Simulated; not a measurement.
System: 1T (CdI2-type) ZrS2. Method: PBEsol (PAW).

Settings: plane-wave cutoff 500 eV, 12×12×8 k mesh (along the axes of the cell as run), gaussian smearing 0.02 eV, scalar-relativistic PAW data made under PBE.

Cell (relaxed at this level):

Space group P-3m1 (No. 164); a = b = 3.6274 Å, c = 5.8881 Å, α = β = 90.00°, γ = 120.00°

```
atom  site  symmetry       x       y       z
----  ----  --------  ------  ------  ------
Zr      1a      -3m.  0.0000  0.0000  0.0000
S       2d       3m.  0.3333  0.6667  0.2468
```

**Question.** Estimate the band gap that the calculation returns.

**Answer.** 
band gap: 0.77 eV (on the SCF k mesh)

Measured, for comparison: band gap 1.7 eV (temperature not stated, no zero-point or thermal correction, fundamental, indirect, our sources range from 1.68 to 1.78; as tabulated in Rybak et al. (2022), arXiv:2210.12074).

Note: the cell comes from a level without a dispersion term, which matters for the spacing of layers, chains or molecules; the cell has widely spaced layers and the level no dispersion term, so their spacing and the moduli can rest on weak binding.

Spin–orbit coupling is not included.

The program is a code for electronic structure.
